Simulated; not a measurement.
# C₂H₅NO: one molecule under many settings, part 2 of 2

Gaussian basis; the settings change from run to run. The steps go on from the part before.

**6. HSE06/ANO-RCC-VTZP**

Set apart from the defaults: atoms shaken by 0.03 Å, a grid of angular degree 23, finite nuclei, D4 dispersion.

The input, in.yaml:

```yaml
crystal:
  periodic: [false, false, false]
  atoms:
    - {symbol: N, position_ang: [-0.864894, 0.949340, -0.391242]}
    - {symbol: C, position_ang: [0.213140, 0.409264, 0.216509]}
    - {symbol: C, position_ang: [0.439767, -1.015202, 0.458436]}
    - {symbol: O, position_ang: [1.166360, -0.360092, -0.618576]}
    - {symbol: H, position_ang: [-1.367287, 0.322976, -1.048574]}
    - {symbol: H, position_ang: [-0.750239, 1.784193, -0.893111]}
    - {symbol: H, position_ang: [0.671116, 1.084254, 0.857529]}
    - {symbol: H, position_ang: [0.914940, -1.394911, 1.319243]}
    - {symbol: H, position_ang: [-0.360593, -1.770000, 0.066935]}
basis:
  gaussian: {orbitals: ANO-RCC-VTZP, final_grid: {core_spheres: 8, valence_spheres: 7, degree: 23}, nuclear_model: gaussian}
hamiltonian: {xc: {name: HSE06}, dispersion: d4}
```

Started as:

```console
> dft run in.yaml --threads 2 --pin off --events-out ev --progress --plain --max-ram 4352MiB
```

What it wrote, cut to the lines that bear on the results:

```text
Functional definition: HSE06
  name "HSE06"
  cite "Heyd, Scuseria & Ernzerhof, J. Chem. Phys. 118, 8207 (2003) doi:10.1063/1.1564060"
  cite "Krukau, Vydrov, Izmaylov & Scuseria, J. Chem. Phys. 125, 224106 (2006) doi:10.1063/1.2404663"
  cite "Heyd & Scuseria, J. Chem. Phys. 120, 7274 (2004) doi:10.1063/1.1668634"
  cite "Ernzerhof & Perdew, J. Chem. Phys. 109, 3313 (1998) doi:10.1063/1.476928"
  cite "Perdew, Burke & Ernzerhof, Phys. Rev. Lett. 77, 3865 (1996) doi:10.1103/PhysRevLett.77.3865"
  parent pbe
[...]
  # The whole range is PBE's own exchange, as in plane waves. The composition of these papers is wPBEh.
[...]
1186 factors; their error is unknown
103 factors; integrals over basis functions are off by at most 7.7e-7 eV
[...]
mean field -5689.83398424 eV, -209.0975422127 hartree, gradient 2.9e-5 eV, S^2 0.000000; 0 other end points of the search recorded, 0 dependent functions left out
reference -5689.83404586 eV, -209.0975444774 hartree; 16, 16 occupied and 174, 174 virtual orbitals, 1186 factors
Total energy: -5689.92678046 eV, -209.1009524109 hartree
Relativity: scalar
```

It took 3.8 s on 2 threads of Arm Neoverse V1, shared host.

**7. wB97M-V/6-31G**

This run has charge +1, multiplicity 2, coordinates scaled by 1.25, finite nuclei, high accuracy.

The input, in.yaml:

```yaml
crystal:
  periodic: [false, false, false]
  atoms:
    - {symbol: N, position_ang: [-1.147100, 1.170523, -0.476186]}
    - {symbol: C, position_ang: [0.296776, 0.489908, 0.258120]}
    - {symbol: C, position_ang: [0.487228, -1.293987, 0.526528]}
    - {symbol: O, position_ang: [1.446801, -0.468380, -0.725404]}
    - {symbol: H, position_ang: [-1.700767, 0.355185, -1.268278]}
    - {symbol: H, position_ang: [-0.892176, 2.237754, -1.104725]}
    - {symbol: H, position_ang: [0.911266, 1.347810, 1.114424]}
    - {symbol: H, position_ang: [1.185533, -1.762783, 1.594554]}
    - {symbol: H, position_ang: [-0.477061, -2.133781, 0.059590]}
basis:
  gaussian: {orbitals: 6-31G, nuclear_model: gaussian}
total_charge: 1
magnetization: {spin_polarized: true, initial_magnetization: 1}
hamiltonian: {xc: {name: wB97M-V}}
accuracy: high
output: {forces: true}
```

Launched as before.

What it wrote:

```text
Functional definition: wB97M-V
  name "wB97M-V"
  cite "Mardirossian & Head-Gordon, J. Chem. Phys. 144, 214110 (2016) doi:10.1063/1.4952647"
  cite "Becke, J. Chem. Phys. 107, 8554 (1997) doi:10.1063/1.475007"
  cite "Vydrov & Van Voorhis, J. Chem. Phys. 133, 244103 (2010) doi:10.1063/1.3521275"
  # Of w^i u^j: cxij and so on, Table III.
  parameter omega = 0.3/bohr
  parameter cx = 0.15
  parameter cx01 = 1.007
  parameter cx10 = 0.259
  parameter css00 = 0.443
  parameter css04 = -1.437
  parameter css10 = -4.535
  parameter css20 = -3.390
  parameter css43 = 4.278
  parameter cos00 = 1.000
  parameter cos10 = 1.358
  parameter cos20 = 2.924
  parameter cos21 = -8.812
  parameter cos60 = -1.390
  parameter cos61 = 9.142
  parameter b = 6.0
  parameter c = 0.01
  gx(w, u) = 1 - cx + cx01*u + cx10*w
  gss(w, u) = css00 + css04*u^4 + css10*w + css20*w^2 + css43*w^4*u^3
  gos(w, u) = cos00 + cos10*w + (cos20 + cos21*u)*w^2 + (cos60 + cos61*u)*w^6
  exchange = spin_sum(e_x_unif_sr(omega)*gx(b97_w, b97_u_x)) + cx*exact_x_sr(omega) + exact_x_lr(omega)
  correlation = spin_sum(e_c_pw_mod_same_spin*gss(b97_w, b97_u_same))
      + integral(e_c_pw_mod_opposite_spin*gos(b97_w_opposite, b97_u_opposite)) + vv10(b, c)
1203 factors; integrals over basis functions are off by at most 3.0e-9 eV
328 factors; integrals over basis functions are off by at most 1.7e-9 eV
mean field evaluation 1: about -5655.1889 eV, gradient 5.4e1 eV
mean field evaluation 2: about -5578.3814 eV, gradient 1.2e2 eV
mean field evaluation 4: about -5667.9227 eV, gradient 1.3e1 eV
mean field evaluation 8: about -5669.3193 eV, gradient 1.2e0 eV
mean field evaluation 16: about -5669.5137 eV, gradient 1.8e-1 eV
mean field evaluation 32: about -5669.5706 eV, gradient 1.0e-6 eV
mean field -5669.57064933 eV, -208.3528783900 hartree, gradient 5.1e-8 eV, S^2 0.773301; 4 other end points of the search recorded, 0 dependent functions left out
the calculation of the forces begins
reference -5669.57065243 eV, -208.3528785039 hartree; 16, 15 occupied and 30, 31 virtual orbitals, 1203 factors
Total energy: -5669.57065243 eV, -208.3528785039 hartree
Atom 0 at    -1.147100     1.170523    -0.476186 Å, force     3.009804    -1.323807    -2.751216 eV/Å
Atom 1 at     0.296776     0.489908     0.258120 Å, force    -1.366105    -0.449139     1.064790 eV/Å
Atom 2 at     0.487228    -1.293987     0.526528 Å, force    -1.084567     1.668106     0.143956 eV/Å
Atom 3 at     1.446801    -0.468380    -0.725404 Å, force    -1.958883    -0.568960     2.049358 eV/Å
Atom 4 at    -1.700767     0.355185    -1.268278 Å, force     2.448342     3.075601     2.919077 eV/Å
Atom 5 at    -0.892176     2.237754    -1.104725 Å, force    -0.645136    -4.214191     2.338762 eV/Å
Atom 6 at     0.911266     1.347810     1.114424 Å, force    -1.918295    -2.953122    -3.131527 eV/Å
Atom 7 at     1.185533    -1.762783     1.594554 Å, force    -2.013950     1.862408    -3.804674 eV/Å
Atom 8 at    -0.477061    -2.133781     0.059590 Å, force     3.528789     2.903104     1.171475 eV/Å
Dipole moment:    -0.112533    -0.148401     0.197260 e Å
```

Run time: 75 s. Hardware: 2 threads of Arm Neoverse V1, shared host; peak memory 0.71 GiB.

Largest force 4.896 eV/Å, ⟨S²⟩ 0.773.

**8. B3LYP/def2-SVPD**

Set apart from the defaults: a grid of angular degree 23, the search for lower states set to light.

The input, in.yaml:

```yaml
crystal:
  periodic: [false, false, false]
  atoms:
    - {symbol: N, position_ang: [-0.917680, 0.936418, -0.380949]}
    - {symbol: C, position_ang: [0.237421, 0.391927, 0.206496]}
    - {symbol: C, position_ang: [0.389782, -1.035190, 0.421222]}
    - {symbol: O, position_ang: [1.157441, -0.374704, -0.580323]}
    - {symbol: H, position_ang: [-1.360614, 0.284148, -1.014622]}
    - {symbol: H, position_ang: [-0.713741, 1.790203, -0.883780]}
    - {symbol: H, position_ang: [0.729013, 1.078248, 0.891539]}
    - {symbol: H, position_ang: [0.948427, -1.410226, 1.275643]}
    - {symbol: H, position_ang: [-0.381649, -1.707025, 0.047672]}
basis:
  gaussian: {orbitals: def2-SVPD, final_grid: {core_spheres: 8, valence_spheres: 7, degree: 23}}
hamiltonian: {xc: {name: B3LYP}}
scf: {lower_state_search: light}
output: {forces: true}
```

Same command.

What it wrote, cut to the lines that bear on the results:

```text
Functional definition: B3LYP
  name "B3LYP"
  cite "Stephens, Devlin, Chabalowski & Frisch, J. Phys. Chem. 98, 11623 (1994) doi:10.1021/j100096a001"
  cite "Becke, Phys. Rev. A 38, 3098 (1988) doi:10.1103/PhysRevA.38.3098"
  cite "Lee, Yang & Parr, Phys. Rev. B 37, 785 (1988) doi:10.1103/PhysRevB.37.785"
  cite "Vosko, Wilk & Nusair, Can. J. Phys. 58, 1200 (1980) doi:10.1139/p80-159"
[...]
1018 factors; their error is unknown
[...]
mean field -5687.54461541 eV, -209.0134094601 hartree, gradient 4.2e-5 eV, S^2 0.000000; 0 other end points of the search recorded, 0 dependent functions left out
[...]
reference -5687.54487413 eV, -209.0134189681 hartree; 16, 16 occupied and 107, 107 virtual orbitals, 1018 factors
Total energy: -5687.54487413 eV, -209.0134189681 hartree
Atom 0 at    -0.917680     0.936418    -0.380949 Å, force    -0.074156     0.043169    -0.020885 eV/Å
Atom 1 at     0.237421     0.391927     0.206496 Å, force    -0.125475     0.230617     0.189534 eV/Å
Atom 2 at     0.389782    -1.035190     0.421222 Å, force    -0.036296    -0.253845     0.145253 eV/Å
Atom 3 at     1.157441    -0.374704    -0.580323 Å, force     0.333722    -0.044855    -0.372072 eV/Å
Atom 4 at    -1.360614     0.284148    -1.014622 Å, force    -0.165331    -0.105161    -0.122837 eV/Å
Atom 5 at    -0.713741     1.790203    -0.883780 Å, force    -0.024310     0.232245    -0.093584 eV/Å
Atom 6 at     0.729013     1.078248     0.891539 Å, force     0.122166     0.172061     0.153069 eV/Å
Atom 7 at     0.948427    -1.410226     1.275643 Å, force     0.145745    -0.106417     0.210356 eV/Å
Atom 8 at    -0.381649    -1.707025     0.047672 Å, force    -0.176066    -0.167814    -0.088833 eV/Å
Dipole moment:    -0.203884     0.030833     0.073673 e Å
```

Wall time 1.5 s (2 threads of Arm Neoverse V1, shared host).

Largest force 0.502 eV/Å, dipole 1.05 D.

**9. BLYP/ANO-RCC-VTZP**

Options: multiplicity 3.

Edit in.yaml of step 8 so:

```diff
@@ -13,5 +13,4 @@
 basis:
-  gaussian: {orbitals: def2-SVPD, final_grid: {core_spheres: 8, valence_spheres: 7, degree: 23}}
-hamiltonian: {xc: {name: B3LYP}}
-scf: {lower_state_search: light}
-output: {forces: true}
+  gaussian: {orbitals: ANO-RCC-VTZP}
+magnetization: {spin_polarized: true, initial_magnetization: 2}
+hamiltonian: {xc: {name: BLYP}}
```

The command is unchanged.

What it wrote, cut to the lines that bear on the results:

```text
Functional definition: BLYP
  name "BLYP"
  cite "Becke, Phys. Rev. A 38, 3098 (1988) doi:10.1103/PhysRevA.38.3098"
  cite "Lee, Yang & Parr, Phys. Rev. B 37, 785 (1988) doi:10.1103/PhysRevB.37.785"
[...]
1162 factors; their error is unknown
[...]
mean field -5689.43991671 eV, -209.0830604984 hartree, gradient 6.3e-6 eV, S^2 2.004344; 8 other end points of the search recorded, 0 dependent functions left out
reference -5689.44022047 eV, -209.0830716612 hartree; 17, 15 occupied and 173, 175 virtual orbitals, 1162 factors
Total energy: -5689.44022047 eV, -209.0830716612 hartree
Relativity: scalar
```

It took 18 s on 2 threads of Arm Neoverse V1, shared host; peak memory 0.47 GiB.

⟨S²⟩ 2.004.

**10. r2SCAN0/ANO-RCC-VTZP**

Options: a grid of angular degree 47, D4 dispersion, the search for lower states set to full.

Edit in.yaml of step 9 so:

```diff
@@ -13,4 +13,4 @@
 basis:
-  gaussian: {orbitals: ANO-RCC-VTZP}
-magnetization: {spin_polarized: true, initial_magnetization: 2}
-hamiltonian: {xc: {name: BLYP}}
+  gaussian: {orbitals: ANO-RCC-VTZP, final_grid: {core_spheres: 20, valence_spheres: 16, degree: 47}}
+hamiltonian: {xc: {name: r2SCAN0}, dispersion: d4}
+scf: {lower_state_search: full}
```

The command is unchanged.

What it wrote, cut to the lines that bear on the results:

```text
Functional definition: r2SCAN0
  name "r2SCAN0"
  cite "Bursch, Neugebauer, Ehlert & Grimme, J. Chem. Phys. 156, 134105 (2022) doi:10.1063/5.0086040"
  cite "Furness, Kaplan, Ning, Perdew & Sun, J. Phys. Chem. Lett. 11, 8208 (2020) doi:10.1021/acs.jpclett.0c02405"
  cite "Furness, Kaplan, Ning, Perdew & Sun, J. Phys. Chem. Lett. 11, 9248 (2020) doi:10.1021/acs.jpclett.0c03077"
  parent r2scan
[...]
1186 factors; their error is unknown
[...]
mean field -5693.01588876 eV, -209.2144750470 hartree, gradient 3.2e-5 eV, S^2 0.000000; 0 other end points of the search recorded, 0 dependent functions left out
reference -5693.01590486 eV, -209.2144756389 hartree; 16, 16 occupied and 174, 174 virtual orbitals, 1186 factors
Total energy: -5693.04982582 eV, -209.2157222111 hartree
Relativity: scalar
```

Wall time 8.5 s (2 threads of Arm Neoverse V1, shared host).

**11. The runs in one table**

| level | charge | multiplicity | geometry | functions | energy (eV) | time |
| --- | --- | --- | --- | --- | --- | --- |
| LC-wPBE/def2-SVPD | 0 | 1 | relaxed | 123 | -5684.284 | 1.1 s |
| B2GP-PLYP/STO-3G | -1 | 2 | relaxed | 25 | -5594.651 | 2.2 s |
| CAM-B3LYP/ANO-RCC-VTZP | 1 | 2 | shaken | 190 | -5683.870 | 4.3 min |
| wB97X-V/pcseg-2 | 0 | 1 | relaxed | 190 | -5691.822 | 9 s |
| HSE06/ANO-RCC-VTZP | 0 | 1 | shaken | 190 | -5689.927 | 3.8 s |
| wB97M-V/6-31G | 1 | 2 | scaled | 46 | -5669.571 | 75 s |
| B3LYP/def2-SVPD | 0 | 1 | relaxed | 123 | -5687.545 | 1.5 s |
| BLYP/ANO-RCC-VTZP | 0 | 3 | relaxed | 190 | -5689.440 | 18 s |
| r2SCAN0/ANO-RCC-VTZP | 0 | 1 | relaxed | 190 | -5693.050 | 8.5 s |

**12. Outcome**

What follows sums up all 2 parts.

```
                                         quantity                            value
                                             runs                                9
                                         quickest         LC-wPBE/def2-SVPD, 1.1 s
                                          slowest  CAM-B3LYP/ANO-RCC-VTZP, 4.3 min
spread of total energies, same state and geometry                           8.8 eV
                  dipole, same state and geometry                   1.01 to 1.05 D
```

Run time spans a factor of 237, from LC-wPBE/def2-SVPD to CAM-B3LYP/ANO-RCC-VTZP. The jobs differ in tasks and options as well as level. Total energies at one charge and spin differ by 9 eV between levels, so only differences within one level mean anything. At the PBE0-D4/def2-TZVP geometry and in the same state, runs without warnings or point charges leave forces up to 0.50 eV/Å (B3LYP/def2-SVPD).
